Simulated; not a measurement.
## How well does each level of theory give the band gap of zinc-blende ZnTe?

Reference value: 2.43 eV (measured, zero-point renormalisation of 40 meV (experimental, the table's column) added back here, direct; inputs from Miglio et al. (2020), arXiv:2011.12765).

Q: Which of these levels comes closest to the reference?
(A) r²SCAN+SOC
(B) HSE06+SOC
(C) LDA+SOC
(D) PBE+SOC

A: B, HSE06+SOC

```tsv
level (code)	value (eV)	error (eV)
LDA+SOC	0.76 (direct)	-1.67
PBE+SOC	1.00 (direct)	-1.43
r²SCAN+SOC	1.58 (direct)	-0.85
HSE06+SOC	1.99 (direct)	-0.44
```

Of the ranked levels HSE06+SOC (-0.44 eV) comes nearest. Farthest off among them: LDA+SOC (-1.67 eV). No level tried lands within 0.2 eV. Even the nearest is off by 0.44 eV. All 4 levels lie below the reference.

Semilocal Kohn–Sham gaps run low as a rule, and all computed gaps are for a static lattice, while measured ones hold electron–phonon shifts unless said otherwise.  Values are at the measured cell. Cutoffs and k meshes differ between the levels. The program's density-functional and Hartree–Fock values are scalar-relativistic unless marked +SOC, with PAW data made under PBE.

Differences are worked out from the printed values.
